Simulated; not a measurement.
Problem. Rh (fcc (Cu type), space group No. 225) is relaxed with DFT-PBE with PAW potentials. What lattice parameters of the conventional cell result?

Solution. a = 3.830 Å.

Measured, for comparison: a (Å) 3.794 [static lattice; 0 K; as given in Daniel Mejia-Rodriguez, S. B. Trickey, Physical review. B. (2018), arXiv:1807.09216] against 3.830. The calculation is for a static lattice.

Space group Fm-3m (fcc (Cu type)). The PBE relaxation kept the symmetry of its start. No spin polarisation was allowed.

Potentials: the earlier of the program's two PAW sets.
